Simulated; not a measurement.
# The sulfur atom (triplet): from Hartree-Fock to the top rungs, aug-cc-pVDZ

Aim: climb from Hartree-Fock through coupled cluster and multireference methods for the sulfur atom (triplet) at one geometry and basis, and see what each rung misses.

Method: aug-cc-pVDZ, core rule «outside noble gas», up to 5 orbitals frozen; program: unnamed code, Gaussian basis.

To be run: UHF; CCSD(T) on ROHF; CCSD(T) on UHF; BCCD(T) on ROHF; CISD; CCSDT(Q) on ROHF; CCSDT(Q) on UHF; CISDTQ; CCSDTQ on ROHF; CASSCF and MRCISD+Q, 6 electrons in 4 orbitals; CASSCF and MRCISD+Q(relaxed), 6 electrons in 4 orbitals; CASSCF and NEVPT4(SD), 6 electrons in 4 orbitals; CASSCF and NEVPT2, 6 electrons in 4 orbitals.

## (1) The atom

A free atom, in its lowest state of this spin that the program finds.

1 atom, charge 0, spin multiplicity 3.

In the tables R marks a restricted open-shell determinant and U an unrestricted one; 'valence' is the active space of 6 electrons in 4 orbitals; energies count from the table's Hartree-Fock row.

## (2) UHF

Input file in.yaml:

```yaml
crystal:
  periodic: [false, false, false]
  atoms:
    - {symbol: S, position_ang: [0.000000, 0.000000, 0.000000]}
basis:
  gaussian: {orbitals: aug-cc-pVDZ}
magnetization: {spin_polarized: true, initial_magnetization: 2}
hamiltonian: {xc: hf}
output: {orbitals: {seedname: orbitals}}
```

Command:

```
$ dft run in.yaml --threads 1 --pin off --events-out ev --progress --plain --max-ram 2393MiB
```

The program printed:

```text
Functional definition: HF
  name "HF"
  cite "Fock, Z. Phys. 61, 126 (1930) doi:10.1007/BF01340294"
  parent pbe
  exchange = exact_x
  correlation = 0
153 factors; integrals over basis functions are off by at most 3.8e-5 eV
mean field evaluation 1: about -10816.2701 eV, gradient 4.3e0 eV
mean field evaluation 2: about -10816.2703 eV, gradient 4.3e0 eV
mean field evaluation 4: about -10816.4873 eV, gradient 4.9e-1 eV
mean field evaluation 8: about -10816.4918 eV, gradient 8.3e-4 eV
mean field evaluation 16: about -10816.4917 eV, gradient 1.1e-2 eV
mean field evaluation 32: about -10816.4917 eV, gradient 5.0e-3 eV
mean field -10816.49175015 eV, -397.4987401367 hartree, gradient 9.0e-6 eV, S^2 2.009484; 0 other end points of the search recorded, 0 dependent functions left out
reference -10816.49175015 eV, -397.4987401367 hartree; 9, 7 occupied and 18, 20 virtual orbitals, 153 factors
Total energy: -10816.49175015 eV, -397.4987401367 hartree
```

Wall time 0.12 s (1 thread of Arm Neoverse V1, shared host).

From the report: ⟨S²⟩ of the determinant 2.009 (pure triplet: 2.00).

## (3) CCSD(T) on ROHF

Input file in.yaml:

```yaml
crystal:
  periodic: [false, false, false]
  atoms:
    - {symbol: S, position_ang: [0.000000, 0.000000, 0.000000]}
basis:
  gaussian: {orbitals: aug-cc-pVDZ}
magnetization: {spin_polarized: false, initial_magnetization: 2}
correlation: {method: ccsd_t, electrons: outside_noble_gas}
```

Same command.

The program printed, shortened:

```text
Functional definition: HF
  name "HF"
  cite "Fock, Z. Phys. 61, 126 (1930) doi:10.1007/BF01340294"
  parent pbe
[...]
153 factors; integrals over basis functions are off by at most 3.8e-5 eV
[...]
mean field -10816.37101531 eV, -397.4943032130 hartree, gradient 8.4e-7 eV, S^2 2.000000; 4 other end points of the search recorded, 0 dependent functions left out
5 core orbitals not correlated: weight in the atoms' cores, before any rotation towards them, 1.000 or more for the frozen orbitals, at most 0.000 for the correlated occupied ones
reference -10816.37101531 eV, -397.4943032130 hartree; 4, 2 occupied and 18, 20 virtual orbitals, 153 factors
second order -2.51222040 eV of doubles, -0.08018798 eV of singles
cycle   1  -2.99664656 eV  change   -4.0e-1 eV  update   4.0e-2
[...]
cycle   9  -3.10529188 eV  change   -1.6e-6 eV  update   1.1e-6
perturbative correction -0.05714748 eV, -0.0021001310 hartree
Total energy: -10819.53345466 eV, -397.6105207157 hartree
```

Wall time 0.39 s (1 thread of Arm Neoverse V1, shared host).

From the report: correlation -3.1624 eV; T1 0.015; largest double amplitude 0.04.

## (4) CCSD(T) on UHF

Input file in.yaml:

```yaml
crystal:
  periodic: [false, false, false]
  atoms:
    - {symbol: S, position_ang: [0.000000, 0.000000, 0.000000]}
basis:
  gaussian: {orbitals: aug-cc-pVDZ}
magnetization: {spin_polarized: true, initial_magnetization: 2}
correlation: {method: ccsd_t, electrons: outside_noble_gas}
```

The command is unchanged.

The program printed, shortened:

```text
Functional definition: HF
  name "HF"
  cite "Fock, Z. Phys. 61, 126 (1930) doi:10.1007/BF01340294"
  parent pbe
[...]
153 factors; integrals over basis functions are off by at most 3.8e-5 eV
[...]
mean field -10816.49175015 eV, -397.4987401367 hartree, gradient 3.1e-6 eV, S^2 2.009484; 4 other end points of the search recorded, 0 dependent functions left out
5 core orbitals not correlated: weight in the atoms' cores, before any rotation towards them, 1.000 or more for the frozen orbitals, at most 0.000 for the correlated occupied ones
reference -10816.49175015 eV, -397.4987401367 hartree; 4, 2 occupied and 18, 20 virtual orbitals, 153 factors
second order -2.44577975 eV of doubles, -0.00000000 eV of singles
cycle   1  -2.85935526 eV  change   -4.1e-1 eV  update   4.3e-2
[...]
cycle   9  -2.98834773 eV  change   -1.2e-6 eV  update   1.4e-6
perturbative correction -0.05432385 eV, -0.0019963647 hartree
Total energy: -10819.53442173 eV, -397.6105562549 hartree
```

It took 0.36 s on 1 thread of Arm Neoverse V1, shared host.

From the report: ⟨S²⟩ of the determinant 2.009 (pure triplet: 2.00); correlation -3.0427 eV; T1 0.009; largest double amplitude 0.04.

## (5) BCCD(T) on ROHF

Input file in.yaml:

```yaml
crystal:
  periodic: [false, false, false]
  atoms:
    - {symbol: S, position_ang: [0.000000, 0.000000, 0.000000]}
basis:
  gaussian: {orbitals: aug-cc-pVDZ}
magnetization: {spin_polarized: false, initial_magnetization: 2}
correlation: {method: bccd_t, electrons: outside_noble_gas}
```

The command is unchanged.

The program printed, shortened:

```text
Functional definition: HF
  name "HF"
  cite "Fock, Z. Phys. 61, 126 (1930) doi:10.1007/BF01340294"
  parent pbe
[...]
153 factors; integrals over basis functions are off by at most 3.8e-5 eV
[...]
mean field -10816.37101531 eV, -397.4943032130 hartree, gradient 8.4e-7 eV, S^2 2.000000; 4 other end points of the search recorded, 0 dependent functions left out
5 core orbitals not correlated: weight in the atoms' cores, before any rotation towards them, 1.000 or more for the frozen orbitals, at most 0.000 for the correlated occupied ones
reference -10816.37101531 eV, -397.4943032130 hartree; 4, 2 occupied and 18, 20 virtual orbitals, 153 factors
second order -2.51222040 eV of doubles, -0.08018798 eV of singles
cycle   1  -2.99914549 eV  change   -4.1e-1 eV  update   3.9e-2
[...]
cycle   9  -3.10719940 eV  change   -2.7e-6 eV  update   1.1e-6
perturbative correction -0.05554260 eV, -0.0020411528 hartree
Total energy: -10819.53375730 eV, -397.6105318374 hartree
```

Wall time 0.48 s (1 thread of Arm Neoverse V1, shared host).

From the report: correlation -3.1627 eV; largest double amplitude 0.04.

## (6) CISD

Edit in.yaml of step 5 so:

```diff
@@ -7,2 +7,2 @@
 magnetization: {spin_polarized: false, initial_magnetization: 2}
-correlation: {method: bccd_t, electrons: outside_noble_gas}
+correlation: {active_space: {ras: {orbitals: [2, 2, 18], electrons: 6, max_holes: 2, max_particles: 2}, fixed_orbitals: true}}
```

Same command.

The program printed:

```text
Functional definition: HF
  name "HF"
  cite "Fock, Z. Phys. 61, 126 (1930) doi:10.1007/BF01340294"
  parent pbe
  exchange = exact_x
  correlation = 0
153 factors; integrals over basis functions are off by at most 3.8e-5 eV
mean field evaluation 1: about -10816.1935 eV, gradient 4.3e0 eV
mean field evaluation 2: about -10816.1935 eV, gradient 4.3e0 eV
mean field evaluation 4: about -10816.3704 eV, gradient 3.1e-1 eV
mean field evaluation 8: about -10816.3710 eV, gradient 4.4e-6 eV
mean field evaluation 16: about -10816.3710 eV, gradient 6.5e-2 eV
mean field evaluation 32: about -10816.3710 eV, gradient 1.2e-3 eV
mean field -10816.37101531 eV, -397.4943032130 hartree, gradient 8.4e-7 eV, S^2 2.000000; 3 other end points of the search recorded, 0 dependent functions left out
reference -10816.37101531 eV, -397.4943032130 hartree; 9, 7 occupied and 18, 20 virtual orbitals, 153 factors
state -10819.39952106 eV, -397.6055987467 hartree
Total energy: -10819.39952106 eV, -397.6055987467 hartree
```

Wall time 0.96 s (1 thread of Arm Neoverse V1, shared host).

From the report: 1,654 determinants.

## (7) CCSDT(Q) on ROHF

Input file in.yaml:

```yaml
crystal:
  periodic: [false, false, false]
  atoms:
    - {symbol: S, position_ang: [0.000000, 0.000000, 0.000000]}
basis:
  gaussian: {orbitals: aug-cc-pVDZ}
magnetization: {spin_polarized: false, initial_magnetization: 2}
correlation: {method: ccsdt_q, electrons: outside_noble_gas}
```

Launched as before.

The program printed, shortened:

```text
Functional definition: HF
  name "HF"
  cite "Fock, Z. Phys. 61, 126 (1930) doi:10.1007/BF01340294"
  parent pbe
[...]
215 factors; integrals over basis functions are off by at most 3.9e-8 eV
[...]
mean field -10816.37101537 eV, -397.4943032152 hartree, gradient 8.4e-7 eV, S^2 2.000000; 4 other end points of the search recorded, 0 dependent functions left out
5 core orbitals not correlated: weight in the atoms' cores, before any rotation towards them, 1.000 or more for the frozen orbitals, at most 0.000 for the correlated occupied ones
reference -10816.37101537 eV, -397.4943032152 hartree; 4, 2 occupied and 18, 20 virtual orbitals, 215 factors
second order -2.51223024 eV of doubles, -0.08018800 eV of singles
cycle   1  -2.99665524 eV  change   -4.0e-1 eV  update   4.4e-2
[...]
cycle  13  -3.17481060 eV  change    2.4e-7 eV  update   1.2e-7
perturbative correction -0.00390822 eV, -0.0001436243 hartree
Total energy: -10819.54973419 eV, -397.6111189771 hartree
```

It took 3.3 s on 1 thread of Arm Neoverse V1, shared host.

From the report: correlation -3.1787 eV; T1 0.015; largest double amplitude 0.05.

## (8) CCSDT(Q) on UHF

Input file in.yaml:

```yaml
crystal:
  periodic: [false, false, false]
  atoms:
    - {symbol: S, position_ang: [0.000000, 0.000000, 0.000000]}
basis:
  gaussian: {orbitals: aug-cc-pVDZ}
magnetization: {spin_polarized: true, initial_magnetization: 2}
correlation: {method: ccsdt_q, electrons: outside_noble_gas}
```

Launched as before.

The program printed, shortened:

```text
Functional definition: HF
  name "HF"
  cite "Fock, Z. Phys. 61, 126 (1930) doi:10.1007/BF01340294"
  parent pbe
[...]
215 factors; integrals over basis functions are off by at most 3.9e-8 eV
[...]
mean field -10816.49175025 eV, -397.4987401402 hartree, gradient 3.0e-6 eV, S^2 2.009484; 4 other end points of the search recorded, 0 dependent functions left out
5 core orbitals not correlated: weight in the atoms' cores, before any rotation towards them, 1.000 or more for the frozen orbitals, at most 0.000 for the correlated occupied ones
reference -10816.49175025 eV, -397.4987401402 hartree; 4, 2 occupied and 18, 20 virtual orbitals, 215 factors
second order -2.44578952 eV of doubles, -0.00000000 eV of singles
cycle   1  -2.85936386 eV  change   -4.1e-1 eV  update   4.7e-2
[...]
cycle  13  -3.05455920 eV  change    3.9e-7 eV  update   1.4e-7
perturbative correction -0.00371344 eV, -0.0001364663 hartree
Total energy: -10819.55002288 eV, -397.6111295865 hartree
```

Wall time 2.9 s (1 thread of Arm Neoverse V1, shared host).

From the report: ⟨S²⟩ of the determinant 2.009 (pure triplet: 2.00); correlation -3.0583 eV; T1 0.009; largest double amplitude 0.05.

## (9) CISDTQ

Input file in.yaml:

```yaml
crystal:
  periodic: [false, false, false]
  atoms:
    - {symbol: S, position_ang: [0.000000, 0.000000, 0.000000]}
basis:
  gaussian: {orbitals: aug-cc-pVDZ}
magnetization: {spin_polarized: false, initial_magnetization: 2}
correlation: {active_space: {ras: {orbitals: [2, 2, 18], electrons: 6, max_holes: 4, max_particles: 4}, fixed_orbitals: true}}
```

Launched as before.

The program printed:

```text
Functional definition: HF
  name "HF"
  cite "Fock, Z. Phys. 61, 126 (1930) doi:10.1007/BF01340294"
  parent pbe
  exchange = exact_x
  correlation = 0
153 factors; integrals over basis functions are off by at most 3.8e-5 eV
mean field evaluation 1: about -10816.1935 eV, gradient 4.3e0 eV
mean field evaluation 2: about -10816.1935 eV, gradient 4.3e0 eV
mean field evaluation 4: about -10816.3704 eV, gradient 3.1e-1 eV
mean field evaluation 8: about -10816.3710 eV, gradient 4.4e-6 eV
mean field evaluation 16: about -10816.3710 eV, gradient 6.5e-2 eV
mean field evaluation 32: about -10816.3710 eV, gradient 1.2e-3 eV
mean field -10816.37101531 eV, -397.4943032130 hartree, gradient 8.4e-7 eV, S^2 2.000000; 3 other end points of the search recorded, 0 dependent functions left out
reference -10816.37101531 eV, -397.4943032130 hartree; 9, 7 occupied and 18, 20 virtual orbitals, 153 factors
state -10819.54892944 eV, -397.6110894034 hartree
Total energy: -10819.54892944 eV, -397.6110894034 hartree
```

It took 2.6 s on 1 thread of Arm Neoverse V1, shared host.

From the report: 88,336 determinants.

## (10) CCSDTQ on ROHF

Input file in.yaml:

```yaml
crystal:
  periodic: [false, false, false]
  atoms:
    - {symbol: S, position_ang: [0.000000, 0.000000, 0.000000]}
basis:
  gaussian: {orbitals: aug-cc-pVDZ}
magnetization: {spin_polarized: false, initial_magnetization: 2}
correlation: {method: ccsdtq, electrons: outside_noble_gas}
```

The command is unchanged.

The program printed, shortened:

```text
Functional definition: HF
  name "HF"
  cite "Fock, Z. Phys. 61, 126 (1930) doi:10.1007/BF01340294"
  parent pbe
[...]
215 factors; integrals over basis functions are off by at most 3.9e-8 eV
[...]
mean field -10816.37101537 eV, -397.4943032152 hartree, gradient 8.4e-7 eV, S^2 2.000000; 4 other end points of the search recorded, 0 dependent functions left out
5 core orbitals not correlated: weight in the atoms' cores, before any rotation towards them, 1.000 or more for the frozen orbitals, at most 0.000 for the correlated occupied ones
reference -10816.37101537 eV, -397.4943032152 hartree; 4, 2 occupied and 18, 20 virtual orbitals, 215 factors
second order -2.51223024 eV of doubles, -0.08018800 eV of singles
cycle   1  -2.99665524 eV  change   -4.0e-1 eV  update   4.4e-2
[...]
cycle  13  -3.17941345 eV  change    4.2e-7 eV  update   3.0e-7
Total energy: -10819.55042881 eV, -397.6111445042 hartree
```

It took 12 s on 1 thread of Arm Neoverse V1, shared host.

From the report: correlation -3.1794 eV; T1 0.015; largest double amplitude 0.05.

(Part 1 of 2 ends here.)
